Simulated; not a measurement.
# C₄H₆O₃: one molecule under many settings, part 2 of 2

Gaussian basis; the settings change from run to run. Earlier steps stand in the parts before.

### Step 7. r2SCAN0/def2-mTZVPP

Options: multiplicity 3, D4 dispersion.

Contents of in.yaml:

```yaml
crystal:
  periodic: [false, false, false]
  atoms:
    - {symbol: C, position_ang: [0.857694, -0.727522, 2.094180]}
    - {symbol: C, position_ang: [0.911478, -0.692011, 0.603181]}
    - {symbol: O, position_ang: [1.720701, -1.211246, -0.094258]}
    - {symbol: O, position_ang: [-0.174799, 0.003490, 0.104754]}
    - {symbol: C, position_ang: [-0.082144, 0.676027, -1.099909]}
    - {symbol: C, position_ang: [-1.420666, 0.738429, -1.756950]}
    - {symbol: O, position_ang: [0.928967, 1.159781, -1.492991]}
    - {symbol: H, position_ang: [-0.133019, -1.038577, 2.429180]}
    - {symbol: H, position_ang: [1.619391, -1.404485, 2.472526]}
    - {symbol: H, position_ang: [1.030528, 0.279981, 2.480321]}
    - {symbol: H, position_ang: [-1.375701, 1.399662, -2.618546]}
    - {symbol: H, position_ang: [-1.708241, -0.266882, -2.074260]}
    - {symbol: H, position_ang: [-2.174190, 1.083343, -1.047219]}
basis:
  gaussian: {orbitals: def2-mTZVPP}
magnetization: {spin_polarized: true, initial_magnetization: 2}
hamiltonian: {xc: {name: r2SCAN0}, dispersion: d4}
```

The run is started by

```console
> dft run in.yaml --threads 2 --pin off --events-out ev --progress --plain --max-ram 32768MiB --backend cpu
```

The log of the run, shortened:

```text
Functional definition: r2SCAN0
  name "r2SCAN0"
  cite "Bursch, Neugebauer, Ehlert & Grimme, J. Chem. Phys. 156, 134105 (2022) doi:10.1063/5.0086040"
  cite "Furness, Kaplan, Ning, Perdew & Sun, J. Phys. Chem. Lett. 11, 8208 (2020) doi:10.1021/acs.jpclett.0c02405"
  cite "Furness, Kaplan, Ning, Perdew & Sun, J. Phys. Chem. Lett. 11, 9248 (2020) doi:10.1021/acs.jpclett.0c03077"
  parent r2scan
[...]
1537 factors; their error is unknown
[...]
mean field -10379.40886335 eV, -381.4362403122 hartree, gradient 2.4e-5 eV, S^2 2.011614; 2 other end points of the search recorded, 0 dependent functions left out
reference -10379.40887231 eV, -381.4362406414 hartree; 28, 26 occupied and 150, 152 virtual orbitals, 1537 factors
Total energy: -10379.48432198 eV, -381.4390133655 hartree
```

Run time: 17 s. Hardware: 2 threads of AMD EPYC 7R13, shared host; peak memory 0.7 GiB.

⟨S²⟩ 2.012.

### Step 8. SVWN5/def2-SVPD

Set apart from the defaults: a grid of angular degree 11.

Edit in.yaml of step 7 so:

```diff
@@ -17,4 +17,4 @@
 basis:
-  gaussian: {orbitals: def2-mTZVPP}
-magnetization: {spin_polarized: true, initial_magnetization: 2}
-hamiltonian: {xc: {name: r2SCAN0}, dispersion: d4}
+  gaussian: {orbitals: def2-SVPD, final_grid: {core_spheres: 5, valence_spheres: 4, degree: 11}}
+hamiltonian: {xc: {name: SVWN5}}
+output: {forces: true}
```

The command is unchanged.

The log of the run, shortened:

```text
Functional definition: SVWN5
  name "SVWN5"
  cite "Dirac, Proc. Camb. Phil. Soc. 26, 376 (1930) doi:10.1017/S0305004100016108"
  cite "Slater, Phys. Rev. 81, 385 (1951) doi:10.1103/PhysRev.81.385"
  cite "Vosko, Wilk & Nusair, Can. J. Phys. 58, 1200 (1980) doi:10.1139/p80-159"
[...]
1615 factors; their error is unknown
[...]
mean field -10298.23214852 eV, -378.4530510656 hartree, gradient 4.8e-5 eV, S^2 0.000000; 0 other end points of the search recorded, 0 dependent functions left out
[...]
reference -10298.23218360 eV, -378.4530523547 hartree; 27, 27 occupied and 170, 170 virtual orbitals, 1615 factors
Total energy: -10298.23218360 eV, -378.4530523547 hartree
Atom 0 at     0.857694    -0.727522     2.094180 Å, force    -0.088910     0.009871    -1.028575 eV/Å
Atom 1 at     0.911478    -0.692011     0.603181 Å, force    -0.438531     0.257197     0.778256 eV/Å
[...]
Atom 3 at    -0.174799     0.003490     0.104754 Å, force     0.089581    -0.001539    -0.053405 eV/Å
Atom 4 at    -0.082144     0.676027    -1.099909 Å, force    -0.899523    -0.232261     0.022664 eV/Å
Atom 5 at    -1.420666     0.738429    -1.756950 Å, force     0.864224    -0.024402     0.564392 eV/Å
Atom 6 at     0.928967     1.159781    -1.492991 Å, force     0.608527     0.258848    -0.148582 eV/Å
Atom 7 at    -0.133019    -1.038577     2.429180 Å, force    -0.523916    -0.210594     0.276743 eV/Å
Atom 8 at     1.619391    -1.404485     2.472526 Å, force     0.442183    -0.357214     0.219829 eV/Å
Atom 9 at     1.030528     0.279981     2.480321 Å, force     0.159314     0.583806     0.252052 eV/Å
Atom 10 at    -1.375701     1.399662    -2.618546 Å, force     0.024887     0.348215    -0.499716 eV/Å
Atom 11 at    -1.708241    -0.266882    -2.074260 Å, force    -0.163511    -0.583854    -0.249333 eV/Å
Atom 12 at    -2.174190     1.083343    -1.047219 Å, force    -0.485128     0.230260     0.327541 eV/Å
Dipole moment:    -0.703536     0.013652     0.421477 e Å
```

It took 1.6 s on 2 threads of AMD EPYC 7R13, shared host.

Largest force 1.032 eV/Å, dipole 3.94 D.

### Step 9. r2SCAN/6-31++G**

Set apart from the defaults: D3(BJ) dispersion.

Edit in.yaml of step 8 so:

```diff
@@ -17,4 +17,4 @@
 basis:
-  gaussian: {orbitals: def2-SVPD, final_grid: {core_spheres: 5, valence_spheres: 4, degree: 11}}
-hamiltonian: {xc: {name: SVWN5}}
+  gaussian: {orbitals: "6-31++G**"}
+hamiltonian: {xc: {name: r2SCAN}, dispersion: d3bj}
 output: {forces: true}
```

Launched as before.

The log of the run, shortened:

```text
Warning: the engine holds no damping parameters fitted to this dispersion correction and functional, so the run takes those fitted to r2scan beside the three-body term, which d3bj leaves out (hamiltonian.dispersion, under Limitations)
Functional definition: r2SCAN
  name "r2SCAN"
  cite "Furness, Kaplan, Ning, Perdew & Sun, J. Phys. Chem. Lett. 11, 8208 (2020) doi:10.1021/acs.jpclett.0c02405"
  cite "Furness, Kaplan, Ning, Perdew & Sun, J. Phys. Chem. Lett. 11, 9248 (2020) doi:10.1021/acs.jpclett.0c03077"
  parent r2scan
[...]
1602 factors; their error is unknown
[...]
mean field -10382.36736556 eV, -381.5449632629 hartree, gradient 6.8e-5 eV, S^2 0.000000; 0 other end points of the search recorded, 0 dependent functions left out
[...]
reference -10382.36740230 eV, -381.5449646132 hartree; 27, 27 occupied and 142, 142 virtual orbitals, 1602 factors
Total energy: -10382.43931087 eV, -381.5476072042 hartree
[...]
Atom 2 at     1.720701    -1.211246    -0.094258 Å, force     0.949760    -0.601078    -0.841312 eV/Å
Atom 3 at    -0.174799     0.003490     0.104754 Å, force    -0.539580     0.010791     0.323573 eV/Å
Atom 4 at    -0.082144     0.676027    -1.099909 Å, force    -0.934178    -0.232253    -0.031828 eV/Å
Atom 5 at    -1.420666     0.738429    -1.756950 Å, force    -0.114664     0.003409    -0.030449 eV/Å
Atom 6 at     0.928967     1.159781    -1.492991 Å, force     1.206331     0.559491    -0.449988 eV/Å
Atom 7 at    -0.133019    -1.038577     2.429180 Å, force    -0.084192    -0.014319     0.047420 eV/Å
Atom 8 at     1.619391    -1.404485     2.472526 Å, force     0.065755    -0.055163     0.031902 eV/Å
Atom 9 at     1.030528     0.279981     2.480321 Å, force     0.004687     0.082816     0.048911 eV/Å
Atom 10 at    -1.375701     1.399662    -2.618546 Å, force     0.004431     0.053929    -0.074034 eV/Å
Atom 11 at    -1.708241    -0.266882    -2.074260 Å, force    -0.043116    -0.082177    -0.025730 eV/Å
Atom 12 at    -2.174190     1.083343    -1.047219 Å, force    -0.081311     0.017610     0.051591 eV/Å
Dipole moment:    -0.706300     0.013706     0.423132 e Å
```

It took 5.5 s on 2 threads of AMD EPYC 7R13, shared host.

Largest force 1.404 eV/Å, dipole 3.96 D.

### Step 10. SVWN5/ANO-RCC-VTZP

Edit in.yaml of step 9 so:

```diff
@@ -17,4 +17,4 @@
 basis:
-  gaussian: {orbitals: "6-31++G**"}
-hamiltonian: {xc: {name: r2SCAN}, dispersion: d3bj}
+  gaussian: {orbitals: ANO-RCC-VTZP}
+hamiltonian: {xc: {name: SVWN5}}
 output: {forces: true}
```

The run is started by

```console
> dft run in.yaml --threads 2 --pin off --events-out ev --progress --plain --max-ram 32768MiB --backend cuda --devices 0, --max-vram 18GiB
```

The log of the run, shortened:

```text
Functional definition: SVWN5
  name "SVWN5"
  cite "Dirac, Proc. Camb. Phil. Soc. 26, 376 (1930) doi:10.1017/S0305004100016108"
  cite "Slater, Phys. Rev. 81, 385 (1951) doi:10.1103/PhysRev.81.385"
  cite "Vosko, Wilk & Nusair, Can. J. Phys. 58, 1200 (1980) doi:10.1139/p80-159"
[...]
1826 factors; their error is unknown
[...]
mean field -10315.58988183 eV, -379.0909359991 hartree, gradient 1.5e-5 eV, S^2 0.000000; 0 other end points of the search recorded, 0 dependent functions left out
[...]
reference -10315.58995313 eV, -379.0909386196 hartree; 27, 27 occupied and 267, 267 virtual orbitals, 1826 factors
Total energy: -10315.58995313 eV, -379.0909386196 hartree
Relativity: scalar
Atom 0 at     0.857694    -0.727522     2.094180 Å, force     0.006031     0.001034    -0.590612 eV/Å
Atom 1 at     0.911478    -0.692011     0.603181 Å, force    -0.196340     0.112143     0.551764 eV/Å
[...]
Atom 3 at    -0.174799     0.003490     0.104754 Å, force    -0.051467     0.001283     0.031127 eV/Å
Atom 4 at    -0.082144     0.676027    -1.099909 Å, force    -0.581683    -0.098219    -0.086637 eV/Å
Atom 5 at    -1.420666     0.738429    -1.756950 Å, force     0.523328    -0.010873     0.273893 eV/Å
Atom 6 at     0.928967     1.159781    -1.492991 Å, force     0.353326     0.102248    -0.082754 eV/Å
Atom 7 at    -0.133019    -1.038577     2.429180 Å, force    -0.263068    -0.056066     0.090201 eV/Å
Atom 8 at     1.619391    -1.404485     2.472526 Å, force     0.204304    -0.175873     0.083733 eV/Å
Atom 9 at     1.030528     0.279981     2.480321 Å, force     0.027282     0.260458     0.101766 eV/Å
Atom 10 at    -1.375701     1.399662    -2.618546 Å, force     0.027519     0.171482    -0.222696 eV/Å
Atom 11 at    -1.708241    -0.266882    -2.074260 Å, force    -0.084125    -0.259460    -0.067552 eV/Å
Atom 12 at    -2.174190     1.083343    -1.047219 Å, force    -0.202156     0.065174     0.188342 eV/Å
Dipole moment:    -0.700289     0.013587     0.419530 e Å
```

It took 8 s on 1 × H100 (card shared with other runs) with 2 threads of AMD EPYC 7R13, shared host; peak host memory 1.1 GiB.

Largest force 0.596 eV/Å, dipole 3.92 D.

### Step 11. All runs side by side

```
              level  charge  multiplicity              geometry  functions  energy (eV)   time
  B2PLYP/def2-TZVPD       0             3                shaken        322   -10355.350   47 s
        B3LYP/6-31G       0             3               relaxed         75   -10378.860    7 s
 PBE0-DH/def2-mTZVP      -1             2  scaled, point charge        166   -10380.656  9.5 s
wB97M-V/aug-cc-pVDZ       1             2               relaxed        215   -10374.747   80 s
  CAM-B3LYP/cc-pVTZ       0             3               relaxed        294   -10382.228   14 s
r2SCAN0/def2-mTZVPP       0             3               relaxed        178   -10379.484   17 s
    SVWN5/def2-SVPD       0             1               relaxed        197   -10298.232  1.6 s
   r2SCAN/6-31++G**       0             1               relaxed        169   -10382.439  5.5 s
 SVWN5/ANO-RCC-VTZP       0             1               relaxed        294   -10315.590    8 s
```

### Step 12. Results

The summary covers parts 1 to 2.

| quantity | value |
| --- | --- |
| runs | 9 |
| quickest | SVWN5/def2-SVPD, 1.6 s |
| slowest | wB97M-V/aug-cc-pVDZ, 80 s |
| spread of total energies, same state and geometry | 84.2 eV |
| dipole, same state and geometry | 3.92 to 3.96 D |

What this shows: wB97M-V/aug-cc-pVDZ took 51 times as long as SVWN5/def2-SVPD. The jobs differ in tasks and options as well as level. Total energies at one charge and spin differ by 84 eV between levels, so only differences within one level mean anything. At that geometry and state the dipole changes by 1 % between the lowest and highest value.
